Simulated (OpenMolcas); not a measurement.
**HF/ANO-RCC-VDZP (DKH4) run of H2S (hydrogen sulfide)**

Aim: the vertical ionisation energy of H2S (hydrogen sulfide) at HF/ANO-RCC-VDZP (DKH4), from 2 runs. 

The calculation is run with OpenMolcas 26.06.

**Measured values to compare with.**

From NIST CCCBDB, for the gas: vertical ionisation energy 10.5 eV; dipole moment 0.97 D.

How close the calculation comes is told below.

### Step 1. The system as given

H2S has 3 atoms, charge 0, and is taken as a singlet. SMILES: `S`. Geometry: relaxed at PBE0-D4/def2-TZVP.

Bond lengths: S1–H2 1.341 Å, S1–H3 1.341 Å. Angles: H2–S1–H3 92.3°.

### Step 2. The energy at HF/ANO-RCC-VDZP (DKH4)

The input, mol.xyz:

```xyz
3

S      0.495500    -0.280600     0.243900
H      0.097900     0.997700     0.162400
H     -0.593400    -0.717100    -0.406300
```

The input, job.inp:

```
* H2S Hartree-Fock
>>> EXPORT MOLCAS_PRINT=2

&GATEWAY
  Coord=mol.xyz
  Basis=ANO-RCC-VDZP
  Group=NoSym

&SEWARD
  Relativistic=R04O02
  Expert

&SCF
  PrOrbitals=1 1
```

The run is started by

```sh
$ export MOLCAS_MEM=1860
$ pymolcas job.inp > job.log
```

The log of the run:

```text
--- Start Module: gateway ---
[...]
--- Stop Module: gateway /rc=_RC_ALL_IS_WELL_ ---
--- Start Module: seward ---
[...]
 ###    WARNING:  EXPERT option is ON!                                       ###
 ###############################################################################
               SEWARD will generate:
[...]
      Basis functions           28
--- Stop Module: seward /rc=_RC_ALL_IS_WELL_ ---
[...]
--- Start Module: scf ---
[...]
       Convergence after   9 Iterations
[...]
::    Total SCF energy                               -399.7955365219
[...]
      Total spin, S                                     0.0000000000
[...]
      Total electronic charge=   18.000000
      Total            charge=   -0.000000
[...]
      Dipole Moment (debye):
      Origin of the operator (angstrom)=    0.4514   -0.2556    0.2222
                   X= -8.7337E-01               Y=  4.9462E-01               Z= -4.2990E-01           Total=  1.0919E+00
      Quadrupole Moment (debye*angstrom):
[...]
--- Stop Module: scf /rc=_RC_ALL_IS_WELL_ ---
[...]
```

Run time: 2.1 s. Hardware: 1 thread of Arm Neoverse V2, shared host; peak memory 0.38 GiB.

### Step 3. The doublet cation, same level

mol.xyz is that of step 2.

The input, job.input:

```
* H2S Hartree-Fock
>>> EXPORT MOLCAS_PRINT=2

&gateway
 coord=mol.xyz
 basis=ANO-RCC-VDZP
 group=NoSym

&seward
 relativistic=R04O02
 expert

&scf
 uhf
 charge=1
 spin=2
 prorbitals=1 1
```

The run is started by

```sh
$ export MOLCAS_MEM=1860
$ pymolcas job.input > job.log
```

The log of the run:

```text
--- Start Module: gateway ---
[...]
--- Stop Module: gateway /rc=_RC_ALL_IS_WELL_ ---
--- Start Module: seward ---
[...]
 ###    WARNING:  EXPERT option is ON!                                       ###
 ###############################################################################
               SEWARD will generate:
[...]
      Basis functions           28
--- Stop Module: seward /rc=_RC_ALL_IS_WELL_ ---
[...]
--- Start Module: scf ---
[...]
       Convergence after  14 Iterations
[...]
::    Total SCF energy                               -399.4571705932
[...]
      Total spin, S                                     0.5072971286
[...]
      Total electronic charge=   17.000000
      Total            charge=    1.000000
[...]
      Dipole Moment (debye):
      Origin of the operator (angstrom)=    0.4514   -0.2556    0.2222
                   X= -1.2704E+00               Y=  7.1938E-01               Z= -6.2535E-01           Total=  1.5882E+00
      Center of Charge (angstrom)
[...]
--- Stop Module: scf /rc=_RC_ALL_IS_WELL_ ---
[...]
```

Run time: 2.4 s. Hardware: 1 thread of Arm Neoverse V2, shared host; peak memory 0.38 GiB.

### Step 4. What came out

At HF/ANO-RCC-VDZP (DKH4):

```
                                          quantity          value
                         singlet H2S: total energy  -399.79554 Eh
                        singlet H2S: dipole moment         1.09 D
                          singlet H2S: HOMO energy      -10.42 eV
                          singlet H2S: LUMO energy        2.15 eV
                        singlet H2S: HOMO–LUMO gap       12.57 eV
                      doublet cation: total energy  -399.45717 Eh
doublet cation: HOMO energy (highest over α and β)      -21.99 eV
 doublet cation: LUMO energy (lowest over α and β)       -8.20 eV
                              doublet cation: ⟨S²⟩          0.765
vertical ionisation energy (to the doublet cation)       9.207 eV
```

The vertical ionisation energy comes to 9.21 eV (888 kJ/mol). −ε(HOMO) before ionisation, 10.42 eV, is 1.21 eV above this ionisation energy. The measured vertical value is 10.50 eV (NIST CCCBDB): this level is 1.29 eV (12 %) too low. At HF/ANO-RCC-VDZP: The measured dipole moment is 0.97 D (NIST CCCBDB); the computed value is 0.12 D (13 %) too high.
